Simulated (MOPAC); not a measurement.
**C5H12O (3-pentanol) at PM7**

Aim: the adiabatic ionisation energy of C5H12O (3-pentanol) at PM7, from 2 runs. 

Program for the calculation: MOPAC 23.2.5.

5 further runs of the same task are left out: 5 set aside as unsound or not needed.

**What was measured.**

CRC Handbook of Chemistry and Physics quotes, for the gas at 298.15 K: heat of formation -75.3 kcal/mol.

The results are compared with them further down.

## Step 1: The structure to begin with

C5H12O: 18 atoms, total charge 0, spin state singlet. SMILES: `CCC(O)CC`. All atoms were displaced at random from a relaxed shape. The run starts from this shape.

Some bond lengths: C1–C2 1.528 Å, C2–C3 1.541 Å, C3–O4 1.404 Å, C3–C5 1.532 Å, C5–C6 1.535 Å, C1–H7 1.094 Å, C1–H8 1.086 Å, C1–H9 1.082 Å, C2–H10 1.084 Å, C2–H11 1.087 Å, C3–H12 1.099 Å, O4–H13 0.989 Å, C5–H14 1.098 Å, C5–H15 1.091 Å, C6–H16 1.100 Å, C6–H17 1.085 Å. Some angles: C1–C2–C3 112.2°, C2–C3–O4 111.1°, C2–C3–C5 110.2°, O4–C3–C5 110.4°, C3–C5–C6 110.7°, C1–C2–H10 108.9°, C1–C2–H11 109.2°, C3–C2–H10 110.0°, C3–C2–H11 108.9°, C2–C1–H7 109.0°.

## Step 2: A geometry optimisation at PM7

Contents of input.mop:

```
SINGLET BONDS DISP GRADIENTS CYCLES=300 EF GNORM=0.02 PM7 THREADS=1 AUX(PRECISION=6)
optimise of C5H12O
CCC(O)CC
C -1.250085 1 2.218962 1 0.163500 1
C -0.902821 1 0.823445 1 0.679544 1
C 0.055481 1 0.074214 1 -0.265793 1
O 1.269312 1 0.764790 1 -0.406057 1
C 0.304645 1 -1.346229 1 0.250365 1
C 1.169142 1 -2.139832 1 -0.739638 1
H -0.323918 1 2.767644 1 -0.033131 1
H -1.792666 1 2.157280 1 -0.775003 1
H -1.849160 1 2.767871 1 0.878423 1
H -0.458314 1 0.913396 1 1.663893 1
H -1.816836 1 0.244019 1 0.786732 1
H -0.363835 1 0.069634 1 -1.281585 1
H 1.700608 1 0.845366 1 0.480744 1
H -0.659971 1 -1.859281 1 0.364258 1
H 0.803735 1 -1.309497 1 1.220116 1
H 0.648712 1 -2.267239 1 -1.699908 1
H 2.083259 1 -1.590389 1 -0.936354 1
H 1.413350 1 -3.114928 1 -0.342653 1
```

Launch:

```
$ mopac input.mop
```

input.out:

```text
MOPAC v23.2.5
PM7 CALCULATION RESULTS
[...]
 *  GNORM      - EXIT WHEN GRADIENT NORM DROPS BELOW 0.020
[...]
           Empirical Formula: C5 H12 O  =    18 atoms
      MOLECULAR POINT GROUP   :   Cs
[...]
 CYCLE:     1 TIME:   0.004 TIME LEFT:  2.00D  GRAD.:    40.354 HEAT: -74.75278
[...]
 CYCLE:    61 TIME:   0.004 TIME LEFT:  2.00D  GRAD.:     0.020 HEAT: -76.17541
[...]
     SCF FIELD WAS ACHIEVED
[...]
                              SUM =        -76.17541 KCAL/MOL = FINAL HEAT OF FORMATION
          TOTAL ENERGY            =      -1072.22964 EV
          ELECTRONIC ENERGY       =      -4691.14676 EV
          CORE-CORE REPULSION     =       3618.91711 EV
          COSMO AREA              =        143.01 SQUARE ANGSTROMS
          COSMO VOLUME            =        134.71 CUBIC ANGSTROMS
          GRADIENT NORM           =          0.01990          =       0.00469 PER ATOM
          IONIZATION POTENTIAL    =         10.388619 EV
          HOMO LUMO ENERGIES (EV) =        -10.389  3.110
          NO. OF FILLED LEVELS    =         19
          MOLECULAR WEIGHT        =         88.1492         POINT GROUP:  Cs
[...]
              NET ATOMIC CHARGES AND DIPOLE CONTRIBUTIONS
  ATOM NO.   TYPE          CHARGE      No. of ELECS.   s-Pop       p-Pop
    1          C          -0.429049        4.4290     1.05068     3.37837
    2          C          -0.319779        4.3198     1.06498     3.25480
    3          C           0.161036        3.8390     1.08996     2.74900
    4          O          -0.556868        6.5569     1.84758     4.70928
    5          C          -0.319724        4.3197     1.06498     3.25475
    6          C          -0.429083        4.4291     1.05068     3.37841
    7          H           0.158588        0.8414     0.84141
    8          H           0.142472        0.8575     0.85753
    9          H           0.138741        0.8613     0.86126
   10          H           0.138668        0.8613     0.86133
   11          H           0.142298        0.8577     0.85770
   12          H           0.142702        0.8573     0.85730
[...]
 DIPOLE           X         Y         Z       TOTAL
 POINT-CHG.    -1.113    -0.831     1.049     1.741
 HYBRID         0.296     0.090     0.363     0.477
 SUM           -0.817    -0.741     1.412     1.792
[...]
 * JOB ENDED NORMALLY *
[...]
```

Wall time 0.3 s (1 thread of Arm Neoverse N1, shared host).

The path in brief:

```
step  energy from the first frame kept (eV)  largest force (eV/Å)
   0                                 0.0000                0.6152
   3                                -0.0508                0.2361
   6                                -0.0582                0.1562
   9                                -0.0597                0.1220
  12                                -0.0603                0.0461
  15                                -0.0606                0.0347
  18                                -0.0610                0.0215
  21                                -0.0613                0.0205
  24                                -0.0614                0.0068
  27                                -0.0614                0.0068
  30                                -0.0614                0.0064
  33                                -0.0615                0.0097
  36                                -0.0616                0.0108
  39                                -0.0617                0.0044
  42                                -0.0617                0.0010
  45                                -0.0617                0.0008
  48                                -0.0617                0.0007
  51                                -0.0617                0.0008
  54                                -0.0617                0.0009
  57                                -0.0617                0.0008
  60                                -0.0617                0.0003
```

After the run. Some bond lengths: C1–C2 1.527 Å, C2–C3 1.538 Å, C3–O4 1.412 Å, C3–C5 1.538 Å, C5–C6 1.527 Å, C1–H7 1.099 Å, C1–H8 1.096 Å, C1–H9 1.095 Å, C2–H10 1.106 Å, C2–H11 1.105 Å, C3–H12 1.113 Å, O4–H13 0.975 Å, C5–H14 1.105 Å, C5–H15 1.106 Å, C6–H16 1.096 Å, C6–H17 1.099 Å. Some angles: C1–C2–C3 110.4°, C2–C3–O4 110.1°, C2–C3–C5 111.1°, O4–C3–C5 110.1°, C3–C5–C6 110.4°, C1–C2–H10 110.1°, C1–C2–H11 110.2°, C3–C2–H10 110.1°, C3–C2–H11 110.0°, C2–C1–H7 110.9°.

## Step 3: The doublet cation: a geometry optimisation at PM7

Contents of job.mop:

```
UHF CHARGE=1 DISP CYCLES=300 GNORM=0.05 DOUBLET PM7 AUX(PRECISION=6) THREADS=1
C5H12O optimise

C -1.230605 1 2.208346 1 0.137261 1
C -0.910600 1 0.823672 1 0.694586 1
C 0.039037 1 0.071291 1 -0.252648 1
O 1.259111 1 0.771679 1 -0.373185 1
C 0.298867 1 -1.360494 1 0.245116 1
C 1.165449 1 -2.121904 1 -0.754646 1
H -0.308701 1 2.758803 1 -0.098483 1
H -1.811998 1 2.145691 1 -0.789431 1
H -1.804912 1 2.807246 1 0.851311 1
H -0.453456 1 0.914037 1 1.697082 1
H -1.841294 1 0.244150 1 0.835976 1
H -0.332916 1 0.081205 1 -1.301950 1
H 1.711456 1 0.846428 1 0.486936 1
H -0.660679 1 -1.887542 1 0.398464 1
H 0.792949 1 -1.334657 1 1.233729 1
H 0.638626 1 -2.287738 1 -1.701021 1
H 2.079457 1 -1.558279 1 -0.990149 1
H 1.466148 1 -3.099609 1 -0.364701 1
```

Launch:

```
$ mopac job.mop
```

job.out:

```text
MOPAC v23.2.5
PM7 CALCULATION RESULTS
[...]
 *  GNORM      - EXIT WHEN GRADIENT NORM DROPS BELOW 0.050
[...]
           Empirical Formula: C5 H12 O  =    18 atoms
      MOLECULAR POINT GROUP   :   Cs
[...]
 CYCLE:     1 TIME:   0.016 TIME LEFT:  2.00D  GRAD.:    78.261 HEAT:  152.2331
[...]
 CYCLE:   114 TIME:   0.008 TIME LEFT:  2.00D  GRAD.:     0.025 HEAT:  139.4124
[...]
     SCF FIELD WAS ACHIEVED
[...]
                              SUM =        139.41239 KCAL/MOL = FINAL HEAT OF FORMATION
          TOTAL ENERGY            =      -1062.87717 EV
          ELECTRONIC ENERGY       =      -4603.16531 EV
          CORE-CORE REPULSION     =       3540.28814 EV
          COSMO AREA              =        145.91 SQUARE ANGSTROMS
          COSMO VOLUME            =        137.40 CUBIC ANGSTROMS
          GRADIENT NORM           =          0.02540          =       0.00599 PER ATOM
          IONIZATION POTENTIAL    =         14.700771 EV
          ALPHA SOMO LUMO (EV)    =        -14.701 -5.526
          BETA  SOMO LUMO (EV)    =        -16.768 -7.012
          NO. OF ALPHA ELECTRONS  =         19
          NO. OF BETA  ELECTRONS  =         18
          MOLECULAR WEIGHT        =         88.1492         POINT GROUP:  C1
[...]
              NET ATOMIC CHARGES AND DIPOLE CONTRIBUTIONS
  ATOM NO.   TYPE          CHARGE      No. of ELECS.   s-Pop       p-Pop
    1          C          -0.423659        4.4237     1.05281     3.37085
    2          C          -0.374132        4.3741     1.06686     3.30727
    3          C           0.284472        3.7155     1.18322     2.53230
    4          O          -0.326989        6.3270     1.83323     4.49376
    5          C          -0.104256        4.1043     1.15745     2.94681
    6          C          -0.497935        4.4979     1.05119     3.44675
    7          H           0.164242        0.8358     0.83576
    8          H           0.173047        0.8270     0.82695
    9          H           0.192562        0.8074     0.80744
   10          H           0.188824        0.8112     0.81118
   11          H           0.203268        0.7967     0.79673
   12          H           0.206732        0.7933     0.79327
[...]
 DIPOLE           X         Y         Z       TOTAL
 POINT-CHG.    -0.328    -0.990     0.702     1.257
 HYBRID         0.476     0.017     0.319     0.574
 SUM            0.149    -0.973     1.020     1.418
[...]
                    (S**2)  =    0.757509
[...]
 * JOB ENDED NORMALLY *
[...]
```

Wall time 0.75 s (1 thread of Arm Neoverse N1, shared host).

The path in brief:

```
step  energy from the first frame kept (eV)  largest force (eV/Å)
   0                                 0.0000                1.9928
   5                                -0.1592                0.2198
  10                                -0.2412                0.8325
  15                                -0.4432                1.1361
  20                                -0.5273                0.2434
  25                                -0.5501                0.0702
  30                                -0.5538                0.0729
  35                                -0.5550                0.0188
  40                                -0.5554                0.0154
  45                                -0.5556                0.0099
  50                                -0.5557                0.0124
  55                                -0.5559                0.0097
  60                                -0.5559                0.0035
  65                                -0.5559                0.0023
  70                                -0.5559                0.0020
  75                                -0.5559                0.0015
  80                                -0.5559                0.0011
  85                                -0.5557                0.0265
  90                                -0.5559                0.0083
  95                                -0.5560                0.0039
 100                                -0.5560                0.0028
 105                                -0.5560                0.0055
 110                                -0.5560                0.0049
 113                                -0.5560                0.0005
```

After the run. Bond lengths: C1–C2 1.533 Å, C2–C3 1.480 Å, C3–O4 1.310 Å, C5–C6 1.456 Å, C1–H7 1.097 Å, C1–H8 1.100 Å, C1–H9 1.105 Å, C2–H10 1.114 Å, C2–H11 1.118 Å, C3–H12 1.106 Å, O4–H13 1.016 Å, C5–H14 1.089 Å, C5–H15 1.087 Å, C6–H16 1.104 Å, C6–H17 1.107 Å, C6–H18 1.123 Å. Some angles: C1–C2–C3 107.5°, C2–C3–O4 121.1°, C1–C2–H10 109.8°, C1–C2–H11 108.9°, C3–C2–H10 113.7°, C3–C2–H11 112.5°, C2–C1–H7 113.1°, C2–C1–H8 112.7°, C2–C1–H9 110.5°, C2–C3–H12 123.3°. A long bond or contact: C3–C5 2.074 Å.

## Step 4: Summary of results

At PM7:

```
                                                               quantity           value
                                    run 1, PM7: total energy at the end    -39.40371 Eh
                                              run 1, PM7: dipole moment          1.79 D
                                                run 1, PM7: HOMO energy       -10.39 eV
                                                run 1, PM7: LUMO energy         3.11 eV
                                              run 1, PM7: HOMO–LUMO gap        13.50 eV
                                          run 1, PM7: dispersion energy    -4.56 kJ/mol
                                          run 1, PM7: heat of formation  -76.2 kcal/mol
                                doublet cation: total energy at the end    -39.06002 Eh
                             doublet cation: HOMO energy (over α and β)       -14.70 eV
                             doublet cation: LUMO energy (over α and β)        -7.01 eV
                                      doublet cation: dispersion energy    -4.91 kJ/mol
                                      doublet cation: heat of formation  139.4 kcal/mol
                                                   doublet cation: ⟨S²⟩           0.758
adiabatic ionisation energy (to the doublet cation, no zero-point term)        9.349 eV
```

What this shows: The adiabatic ionisation energy (to the doublet cation, no zero-point term) is 9.35 eV (216 kcal/mol). The second species lost a bond as it relaxed, so this leads to another structure. The optimisation (run 1, PM7) took 60 steps and changed the energy by -0.062 eV. The measured heat of formation at 298 K is -75.3 kcal/mol (CRC Handbook of Chemistry and Physics); the method is off by -0.9 kcal/mol. The optimisation (doublet cation) took 113 steps and changed the energy by -0.556 eV.
